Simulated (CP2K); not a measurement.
# C2H3F3 (1,1,1-trifluoroethane) at HF/cc-pVDZ

Aim: the vertical singlet–triplet gap of C2H3F3 (1,1,1-trifluoroethane) at HF/cc-pVDZ, from 2 runs. 

Program for the calculation: CP2K 2026.2.

1 further run of the same task is left out (it didn't finish).

**Measured values to compare with.**

From NIST CCCBDB, for the gas: dipole moment 2.32 D.

The results are compared with them further down.

## 1. Starting point

C2H3F3: 8 atoms, total charge 0, spin state singlet. SMILES: `CC(F)(F)F`. The shape is that of a PBE0-D4/def2-TZVP optimisation.

Bond lengths: C1–C2 1.497 Å, C2–F3 1.341 Å, C2–F4 1.341 Å, C2–F5 1.341 Å, C1–H6 1.089 Å, C1–H7 1.089 Å, C1–H8 1.089 Å. Some angles: C1–C2–F3 111.8°, C1–C2–F4 111.8°, C1–C2–F5 111.8°, F3–C2–F4 107.1°, F3–C2–F5 107.1°, F4–C2–F5 107.1°, C2–C1–H6 109.3°, C2–C1–H7 109.3°, C2–C1–H8 109.3°, H6–C1–H7 109.7°.

## 2. The energy at HF/cc-pVDZ

Input file job.inp:

```
&GLOBAL
    PROJECT_NAME job
    RUN_TYPE ENERGY
    PRINT_LEVEL MEDIUM
&END GLOBAL
&FORCE_EVAL
    METHOD QUICKSTEP
    &DFT
        BASIS_SET_FILE_NAME ./cc_pvdz.basis
        POTENTIAL_FILE_NAME POTENTIAL
        &QS
            METHOD GAPW
            EPS_DEFAULT 1.0E-10
        &END QS
        &MGRID
            CUTOFF 280
            REL_CUTOFF 50
            NGRIDS 4
        &END MGRID
        &POISSON
            PERIODIC NONE
            POISSON_SOLVER MULTIPOLE
        &END POISSON
        &SCF
            SCF_GUESS ATOMIC
            EPS_SCF 1.0E-07
            MAX_SCF 100
            ADDED_MOS 3
            &DIAGONALIZATION
                ALGORITHM STANDARD
            &END DIAGONALIZATION
            &MIXING
                METHOD DIRECT_P_MIXING
                ALPHA 0.4
            &END MIXING
        &END SCF
        &XC
            &XC_FUNCTIONAL NONE
            &END XC_FUNCTIONAL
            &HF
                FRACTION 1
                &SCREENING
                    EPS_SCHWARZ 1.0E-10
                &END SCREENING
                &MEMORY
                    MAX_MEMORY 1050
                &END MEMORY
            &END HF
        &END XC
        &PRINT
            &MOMENTS
                PERIODIC F
                REFERENCE COM
                MAX_MOMENT 1
            &END MOMENTS
            &MO ON
                ENERGIES T
                OCCUPATION_NUMBERS T
                NDIGITS 6
                &EACH
                    QS_SCF 0
                &END EACH
                ADD_LAST NUMERIC
            &END MO
            &LOWDIN ON
            &END LOWDIN
            &HIRSHFELD OFF
            &END HIRSHFELD
        &END PRINT
    &END DFT
    &SUBSYS
        &CELL
            ABC 10.2 9.6 10.1
            PERIODIC NONE
        &END CELL
        &COORD
            UNIT bohr
            C     -1.1629375    -0.2673962     0.8910059
            C      1.0537113     0.2076809    -0.8006770
            F      3.1989284    -0.7218754     0.1774453
            F      0.7468198    -0.8658725    -3.0759072
            F      1.4252314     2.6839780    -1.1903385
            H     -0.8345031     0.6345700     2.7115680
            H     -1.3946179    -2.2952614     1.1550006
            H     -2.8583997     0.5160842     0.0264562
        &END COORD
        &TOPOLOGY
            &CENTER_COORDINATES
            &END CENTER_COORDINATES
        &END TOPOLOGY
        &KIND C
            BASIS_SET cc-pVDZ
            POTENTIAL ALL
            LEBEDEV_GRID 194
            RADIAL_GRID 100
        &END KIND
        &KIND F
            BASIS_SET cc-pVDZ
            POTENTIAL ALL
            LEBEDEV_GRID 194
            RADIAL_GRID 100
        &END KIND
        &KIND H
            BASIS_SET cc-pVDZ
            POTENTIAL ALL
            LEBEDEV_GRID 194
            RADIAL_GRID 100
        &END KIND
    &END SUBSYS
&END FORCE_EVAL
```

Command:

```bash
$ OMP_NUM_THREADS=1 cp2k.psmp -i job.inp -o job.out
```

What it wrote:

```text
CP2K| version string:                                       CP2K version 2026.2
[...]
 GLOBAL| Method name                                                        CP2K
[...]
 GLOBAL| Run type                                                         ENERGY
[...]
 DFT| Spin restricted Kohn-Sham (RKS) calculation                            RKS
 DFT| Multiplicity                                                             1
[...]
 DFT| Charge                                                                   0
[...]
 QS| Method:                                                                GAPW
[...]
 QS| Density cutoff [a.u.]:                                                140.0
[...]
 QS| Relative density cutoff [a.u.]:                                        25.0
[...]
                             - Atoms:                                          8
[...]
                             - Spherical basis functions:                     85
[...]
 Number of electrons:                                                         42
[...]
     1 P_Mix/Diag. 0.40E+00    4.3     0.79410770      -376.9384694344 -3.77E+02
[...]
    17 DIIS/Diag.  0.41E-07    0.3     0.00000004      -375.8399115044 -2.84E-13
  *** SCF run converged in    17 steps ***
[...]
  Overlap energy of the core charge distribution:               0.00000286724831
  Self energy of the core charge distribution:               -376.14708416910514
  Core Hamiltonian energy:                                    -27.20964089514970
  Hartree energy:                                              84.74529272328589
  Exchange-correlation energy:                                  0.00000000000000
  Hartree-Fock Exchange energy:                               -41.75334689378119
[...]
                     Mulliken Population Analysis
 #  Atom  Element  Kind  Atomic population                           Net charge
       1     C        1          6.082129                             -0.082129
       2     C        1          5.281338                              0.718662
       3     F        2          9.279610                             -0.279610
       4     F        2          9.279620                             -0.279620
       5     F        2          9.279343                             -0.279343
       6     H        3          0.932615                              0.067385
       7     H        3          0.932780                              0.067220
       8     H        3          0.932565                              0.067435
 # Total charge                             42.000000                  0.000000
[...]
  Dipole moment [Debye]
    X= -0.1975717E+01 Y= -0.4229897E+00 Z=  0.1508342E+01  Total=      2.5214027
 ENERGY| Total FORCE_EVAL ( QS ) energy [hartree]           -375.839911504428926
[...]
```

Run time: 11 s. Hardware: 1 thread of Arm Neoverse V1, shared host; peak memory 0.54 GiB.

## 3. The triplet, same level

Input file molecule.xyz:

```xyz
8

C     -0.615400    -0.141500     0.471500
C      0.557600     0.109900    -0.423700
F      1.692800    -0.382000     0.093900
F      0.395200    -0.458200    -1.627700
F      0.754200     1.420300    -0.629900
H     -0.441600     0.335800     1.434900
H     -0.738000    -1.214600     0.611200
H     -1.512600     0.273100     0.014000
```

Input file gas.inp:

```
&GLOBAL
 PROJECT gas
 RUN_TYPE ENERGY
 PRINT_LEVEL MEDIUM
&END

&FORCE_EVAL
 METHOD QS
 &DFT
  BASIS_SET_FILE_NAME ./cc_pvdz.basis
  POTENTIAL_FILE_NAME POTENTIAL
  CHARGE 0
  MULTIPLICITY 3
  LSD T
  &QS
   METHOD GAPW
   EPS_DEFAULT 1.0E-10
  &END
  &MGRID
   CUTOFF 280
   REL_CUTOFF 50
   NGRIDS 4
  &END
  &POISSON
   PERIODIC NONE
   POISSON_SOLVER MULTIPOLE
  &END
  &SCF
   SCF_GUESS ATOMIC
   EPS_SCF 1.0E-06
   MAX_SCF 40
   &OT ON
    MINIMIZER CG
    PRECONDITIONER FULL_SINGLE_INVERSE
    LINESEARCH 3PNT
   &END
   &OUTER_SCF
    EPS_SCF 1.0E-06
    MAX_SCF 10
   &END
  &END
  &XC
   &XC_FUNCTIONAL NONE
   &END
   &HF
    FRACTION 1
    &SCREENING
     EPS_SCHWARZ 1.0E-10
     SCREEN_ON_INITIAL_P F
    &END
    &INTERACTION_POTENTIAL
     POTENTIAL_TYPE COULOMB
    &END
    &MEMORY
     MAX_MEMORY 1050
    &END
   &END
  &END
  &PRINT
   &MOMENTS
    PERIODIC F
    REFERENCE COM
    MAX_MOMENT 1
   &END
   &MO_CUBES
    NLUMO 1
    NHOMO -1
    WRITE_CUBE F
   &END
   &LOWDIN ON
   &END
   &HIRSHFELD OFF
   &END
   &MO_MOLDEN ON
    NDIGITS 8
    NLUMO 1
   &END
  &END
 &END
 &SUBSYS
  &CELL
   ABC [angstrom] 10.2 9.6 10.1
   PERIODIC NONE
  &END
  &TOPOLOGY
   COORD_FILE_NAME molecule.xyz
   COORD_FILE_FORMAT XYZ
   &CENTER_COORDINATES
   &END
  &END
  &KIND C
   BASIS_SET cc-pVDZ
   POTENTIAL ALL
   LEBEDEV_GRID 194
   RADIAL_GRID 100
  &END
  &KIND F
   BASIS_SET cc-pVDZ
   POTENTIAL ALL
   LEBEDEV_GRID 194
   RADIAL_GRID 100
  &END
  &KIND H
   BASIS_SET cc-pVDZ
   POTENTIAL ALL
   LEBEDEV_GRID 194
   RADIAL_GRID 100
  &END
 &END
&END
```

Command:

```bash
$ OMP_NUM_THREADS=1 cp2k.psmp -i gas.inp > gas.out 2>&1
```

What it wrote:

```text
CP2K| version string:                                       CP2K version 2026.2
[...]
 GLOBAL| Method name                                                        CP2K
[...]
 GLOBAL| Run type                                                         ENERGY
[...]
 DFT| Spin unrestricted (spin-polarized) Kohn-Sham calculation               UKS
 DFT| Multiplicity                                                             3
[...]
 DFT| Charge                                                                   0
[...]
 QS| Method:                                                                GAPW
[...]
 QS| Density cutoff [a.u.]:                                                140.0
[...]
 QS| Relative density cutoff [a.u.]:                                        25.0
[...]
                             - Atoms:                                          8
[...]
                             - Spherical basis functions:                     85
[...]
 Number of electrons:                                                         22
[...]
     1 OT CG       0.64E-01    4.5     0.27162883      -362.8619821005 -3.63E+02
[...]
    23 OT CG       0.35E-01    0.5     0.00000093      -375.4220089864 -8.13E-11
  *** SCF run converged in    23 steps ***
[...]
  Overlap energy of the core charge distribution:               0.00000286724713
  Self energy of the core charge distribution:               -376.14708416910514
  Core Hamiltonian energy:                                    -27.14861231824644
  Hartree energy:                                              85.02241906309803
  Exchange-correlation energy:                                  0.00000000000000
  Hartree-Fock Exchange energy:                               -41.67571080524716
[...]
                     Mulliken Population Analysis
 #  Atom  Element  Kind  Atomic population (alpha,beta) Net charge  Spin moment
       1     C        1         3.034800     2.581657     0.383543     0.453143
       2     C        1         2.620124     2.649761     0.730115    -0.029638
       3     F        2         4.625963     4.628465    -0.254428    -0.002503
       4     F        2         4.625972     4.628479    -0.254450    -0.002507
       5     F        2         4.643530     4.603397    -0.246927     0.040133
       6     H        3         0.454570     0.438237     0.107193     0.016333
       7     H        3         1.540362     0.031704    -0.572066     1.508657
       8     H        3         0.454681     0.438299     0.107020     0.016381
 # Total charge and spin       22.000000    20.000000    -0.000000     2.000000
[...]
  Dipole moment [Debye]
    X= -0.1183492E+01 Y=  0.3241902E+01 Z=  0.7508856E+00  Total=      3.5319128
[...]
 HOMO - LUMO gap [eV] :   12.422123
 ENERGY| Total FORCE_EVAL ( QS ) energy [hartree]           -375.422008986363721
[...]
```

It took 3.9 min on 1 thread of Arm Neoverse V1, shared host; peak memory 0.57 GiB.

## 4. Outcome

Level: HF/cc-pVDZ.

```
                                        quantity          value
                           singlet: total energy  -375.83991 Eh
                          singlet: dipole moment         2.52 D
                            singlet: HOMO energy      -15.28 eV
                            singlet: LUMO energy        5.08 eV
                          singlet: HOMO–LUMO gap       20.36 eV
                           triplet: total energy  -375.42201 Eh
                          triplet: dipole moment         3.53 D
     triplet: HOMO energy (highest over α and β)       -3.78 eV
                                   triplet: ⟨S²⟩          2.008
vertical energy of the triplet above the singlet      11.372 eV
```

At this shape the triplet lies 11.37 eV (262 kcal/mol) above the singlet. At HF/cc-pVDZ: The measured dipole moment is 2.32 D (NIST CCCBDB); the computed value is 0.20 D (9 %) too high.
